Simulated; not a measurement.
# NH3S (triplet): correlated methods under varied settings at distance N1–H4 along a hydrogen transfer = 1.369 Å, part 2 of 2

Gaussian basis; the settings change from run to run. The steps go on from the part before.

### Step 7. BCCD(T) on UHF/STO-3G

in.yaml reads:

```yaml
crystal:
  periodic: [false, false, false]
  atoms:
    - {symbol: N, position_ang: [-1.986346, -0.011611, -0.018071]}
    - {symbol: H, position_ang: [-2.283626, 0.956222, -0.018071]}
    - {symbol: H, position_ang: [-2.283625, -0.413910, 0.862188]}
    - {symbol: H, position_ang: [-0.617346, -0.011611, -0.018072]}
    - {symbol: S, position_ang: [1.030654, -0.011610, -0.018072]}
basis:
  gaussian: {orbitals: STO-3G}
magnetization: {spin_polarized: true, initial_magnetization: 2}
correlation: {method: bccd_t, electrons: outside_noble_gas, diis_vectors: 1}
accuracy: high
scf: {lower_state_search: off}
```

Run with:

```
dft run in.yaml --threads 1 --pin off --events-out ev --progress --plain --max-ram 2393MiB
```

The log of the run:

```text
Functional definition: HF
  name "HF"
  cite "Fock, Z. Phys. 61, 126 (1930) doi:10.1007/BF01340294"
  parent pbe
  exchange = exact_x
  correlation = 0
these checks for a lower state are left out or cut short: stability, starts, cluster_reference, orbital_swaps, neighbouring_geometries, increment
267 factors; integrals over basis functions are off by at most 1.5e-8 eV
mean field evaluation 1: about -12203.9367 eV, gradient 7.5e0 eV
mean field evaluation 2: about -12203.9873 eV, gradient 7.5e0 eV
mean field evaluation 4: about -12204.8021 eV, gradient 1.7e0 eV
mean field evaluation 8: about -12204.8960 eV, gradient 7.9e-2 eV
mean field evaluation 16: about -12204.8938 eV, gradient 2.5e-8 eV
mean field -12204.89379551 eV, -448.5215742110 hartree, gradient 2.5e-8 eV, S^2 2.091011; 0 other end points of the search recorded, 0 dependent functions left out
6 core orbitals not correlated: weight in the atoms' cores, before any rotation towards them, 1.000 or more for the frozen orbitals, at most 0.000 for the correlated occupied ones
reference -12204.89379551 eV, -448.5215742110 hartree; 8, 6 occupied and 3, 5 virtual orbitals, 267 factors
second order -1.43780144 eV of doubles, -0.00000000 eV of singles
cycle   1  -1.85347898 eV  change   -4.2e-1 eV  update   5.8e-2
cycle   2  -2.15453111 eV  change   -3.0e-1 eV  update   3.4e-2
cycle   3  -2.20686624 eV  change   -5.2e-2 eV  update   1.4e-2
cycle   4  -2.20889486 eV  change   -2.0e-3 eV  update   6.1e-3
cycle   5  -2.20174327 eV  change    7.2e-3 eV  update   2.5e-3
cycle   6  -2.19735573 eV  change    4.4e-3 eV  update   1.4e-3
cycle   7  -2.19566482 eV  change    1.7e-3 eV  update   8.9e-4
cycle   8  -2.19503140 eV  change    6.3e-4 eV  update   5.7e-4
cycle   9  -2.19493978 eV  change    9.2e-5 eV  update   3.4e-4
cycle  10  -2.19494343 eV  change   -3.7e-6 eV  update   2.1e-4
cycle  11  -2.19496165 eV  change   -1.8e-5 eV  update   1.3e-4
cycle  12  -2.19498854 eV  change   -2.7e-5 eV  update   7.4e-5
cycle  13  -2.19501387 eV  change   -2.5e-5 eV  update   4.6e-5
cycle  14  -2.19503610 eV  change   -2.2e-5 eV  update   3.3e-5
cycle  15  -2.19505269 eV  change   -1.7e-5 eV  update   2.5e-5
cycle  16  -2.19506398 eV  change   -1.1e-5 eV  update   1.9e-5
cycle  17  -2.19506666 eV  change   -2.7e-6 eV  update   1.3e-5
cycle  18  -2.19506359 eV  change    3.1e-6 eV  update   8.1e-6
cycle  19  -2.19505959 eV  change    4.0e-6 eV  update   4.8e-6
cycle  20  -2.19505661 eV  change    3.0e-6 eV  update   3.1e-6
cycle  21  -2.19505483 eV  change    1.8e-6 eV  update   2.2e-6
cycle  22  -2.19505404 eV  change    7.9e-7 eV  update   1.6e-6
cycle  23  -2.19505365 eV  change    4.0e-7 eV  update   1.2e-6
cycle  24  -2.19505359 eV  change    6.0e-8 eV  update   8.9e-7
cycle  25  -2.19505380 eV  change   -2.2e-7 eV  update   5.8e-7
cycle  26  -2.19505396 eV  change   -1.5e-7 eV  update   3.6e-7
cycle  27  -2.19505399 eV  change   -3.7e-8 eV  update   2.3e-7
cycle  28  -2.19505410 eV  change   -1.1e-7 eV  update   1.6e-7
cycle  29  -2.19505412 eV  change   -2.6e-8 eV  update   1.2e-7
cycle  30  -2.19505417 eV  change   -4.4e-8 eV  update   8.4e-8
cycle  31  -2.19505422 eV  change   -4.6e-8 eV  update   6.0e-8
cycle  32  -2.19505421 eV  change    8.9e-9 eV  update   4.5e-8
cycle  33  -2.19505415 eV  change    5.3e-8 eV  update   3.8e-8
cycle  34  -2.19505415 eV  change    3.6e-9 eV  update   3.3e-8
cycle  35  -2.19505414 eV  change    8.7e-9 eV  update   2.5e-8
cycle  36  -2.19505381 eV  change    3.3e-7 eV  update   6.1e-8
cycle  37  -2.19505368 eV  change    1.3e-7 eV  update   3.0e-8
cycle  38  -2.19505364 eV  change    4.1e-8 eV  update   1.8e-8
cycle  39  -2.19505362 eV  change    1.9e-8 eV  update   1.2e-8
cycle  40  -2.19505362 eV  change   1.1e-10 eV  update   7.2e-9
cycle  41  -2.19505363 eV  change   -5.3e-9 eV  update   4.3e-9
cycle  42  -2.19505363 eV  change   -4.1e-9 eV  update   2.3e-9
cycle  43  -2.19505363 eV  change   -2.7e-9 eV  update   1.3e-9
cycle  44  -2.19505363 eV  change   -1.2e-9 eV  update  7.6e-10
cycle  45  -2.19505363 eV  change  -6.2e-10 eV  update  5.5e-10
perturbative correction -0.01454670 eV, -0.0005345812 hartree
Total energy: -12207.10339584 eV, -448.6027755254 hartree
Checks for a lower state left out: stability, starts, cluster_reference, orbital_swaps, neighbouring_geometries, increment
```

Wall time 0.39 s (1 thread of Arm Neoverse V2, shared host).

From the report: ⟨S²⟩ of the determinant 2.091 (pure triplet: 2.00); correlation -2.2096 eV; largest double amplitude 0.11.

### Step 8. CCSD on UHF/6-31++G**

Edit in.yaml of step 7 so:

```diff
@@ -9,6 +9,5 @@
 basis:
-  gaussian: {orbitals: STO-3G}
+  gaussian: {orbitals: "6-31++G**"}
 magnetization: {spin_polarized: true, initial_magnetization: 2}
-correlation: {method: bccd_t, electrons: outside_noble_gas, diis_vectors: 1}
-accuracy: high
-scf: {lower_state_search: off}
+correlation: {method: ccsd, electrons: outside_noble_gas}
+scf: {lower_state_search: light}
```

The command is unchanged.

The log of the run:

```text
Functional definition: HF
  name "HF"
  cite "Fock, Z. Phys. 61, 126 (1930) doi:10.1007/BF01340294"
  parent pbe
  exchange = exact_x
  correlation = 0
545 factors; integrals over basis functions are off by at most 9.3e-4 eV
mean field evaluation 1: about -12338.2283 eV, gradient 3.0e1 eV
mean field evaluation 2: about -12338.2425 eV, gradient 3.0e1 eV
mean field evaluation 4: about -12342.5272 eV, gradient 2.7e0 eV
mean field evaluation 8: about -12342.6762 eV, gradient 2.8e-1 eV
mean field evaluation 16: about -12342.6809 eV, gradient 4.4e-2 eV
mean field evaluation 32: about -12343.3741 eV, gradient 5.3e-1 eV
mean field evaluation 64: about -12342.6657 eV, gradient 5.5e-1 eV
mean field evaluation 96: about -12342.6790 eV, gradient 3.7e-2 eV
mean field evaluation 128: about -12342.6791 eV, gradient 1.7e-1 eV
mean field evaluation 160: about -12343.3741 eV, gradient 2.3e-6 eV
mean field evaluation 192: about -12343.3981 eV, gradient 2.2e-1 eV
mean field evaluation 224: about -12343.3741 eV, gradient 2.9e-2 eV
mean field evaluation 256: about -12343.1769 eV, gradient 2.3e0 eV
mean field evaluation 288: about -12342.6862 eV, gradient 2.4e-1 eV
mean field evaluation 320: about -12342.6782 eV, gradient 1.7e-1 eV
mean field evaluation 352: about -12342.6789 eV, gradient 1.7e-1 eV
mean field evaluation 384: about -12340.6386 eV, gradient 2.2e1 eV
mean field evaluation 416: about -12343.3986 eV, gradient 5.1e-4 eV
mean field evaluation 448: about -12341.8541 eV, gradient 5.6e0 eV
mean field evaluation 480: about -12340.9535 eV, gradient 8.8e-4 eV
mean field evaluation 512: about -12339.4624 eV, gradient 1.4e1 eV
mean field evaluation 544: about -12337.4857 eV, gradient 1.8e-1 eV
mean field evaluation 576: about -12336.3431 eV, gradient 8.6e-1 eV
mean field evaluation 608: about -12343.3986 eV, gradient 6.9e-4 eV
mean field evaluation 640: about -12342.6767 eV, gradient 6.5e-2 eV
mean field evaluation 672: about -12342.6751 eV, gradient 2.4e-1 eV
mean field evaluation 704: about -12342.6877 eV, gradient 2.0e-1 eV
mean field evaluation 736: about -12340.3265 eV, gradient 5.8e0 eV
mean field -12343.39861531 eV, -453.6115324566 hartree, gradient 1.1e-6 eV, S^2 2.086107; 13 other end points of the search recorded, 0 dependent functions left out
determinant -12343.39861531 eV, -453.6115324566 hartree, with singles and doubles -12351.87787107 eV, -453.9231393582 hartree
determinant -12343.37412353 eV, -453.6106324001 hartree, with singles and doubles -12351.85303585 eV, -453.9222266807 hartree
determinant -12340.95350634 eV, -453.5216763591 hartree, with singles and doubles -12348.97923798 eV, -453.8166165570 hartree
determinant -12343.39861531 eV, -453.6115324566 hartree, with singles and doubles -12351.90456074 eV, -453.9241201855 hartree
determinant -12343.37412353 eV, -453.6106324001 hartree, with singles and doubles -12351.87857368 eV, -453.9231651787 hartree
6 core orbitals not correlated: weight in the atoms' cores, before any rotation towards them, 1.000 or more for the frozen orbitals, at most 0.000 for the correlated occupied ones
reference -12343.39861531 eV, -453.6115324566 hartree; 8, 6 occupied and 46, 48 virtual orbitals, 545 factors
second order -7.43816667 eV of doubles, -0.00000000 eV of singles
cycle   1  -8.50594484 eV  change    5.9e-7 eV  update   2.4e-6
Total energy: -12351.90456015 eV, -453.9241201638 hartree
```

It took 14 s on 1 thread of Arm Neoverse V2, shared host.

From the report: ⟨S²⟩ of the determinant 2.086 (pure triplet: 2.00); correlation -8.5059 eV; T1 0.027; largest double amplitude 0.05.

### Step 9. All runs side by side

```csv
level,correlated,functions,energy (eV),time
"CASSCF(2,7)/cc-pVDZ (mean of several states, beside a point charge)",,47,-12335.1505,6.5 s
"CASSCF(6,4)/STO-3G",,17,-12204.4308,0.39 s
CISD/def2-mTZVP,valence,50,-12351.6691,6 s
MP2 on ROHF/6-31G*,valence,40,-12349.6792,2.8 s
BCCD on ROHF/cc-pVDZ (relativity set),outside noble gas,47,-12379.3879,6 s
BCCD(T) on UHF/STO-3G,outside noble gas,17,-12207.1034,0.39 s
CCSD on UHF/6-31++G**,outside noble gas,60,-12351.9046,14 s
```

### Step 10. What came out

This closing draws on all 2 parts.

```
quantity                        value
    runs                            7
quickest   CASSCF(6,4)/STO-3G, 0.39 s
 slowest  CCSD on UHF/6-31++G**, 14 s
```

In words: Total energies in different bases, with other cores or another treatment of relativity can't be set against each other. CCSD on UHF/6-31++G** took 36 times as long as CASSCF(6,4)/STO-3G; the jobs differ in more than the method.
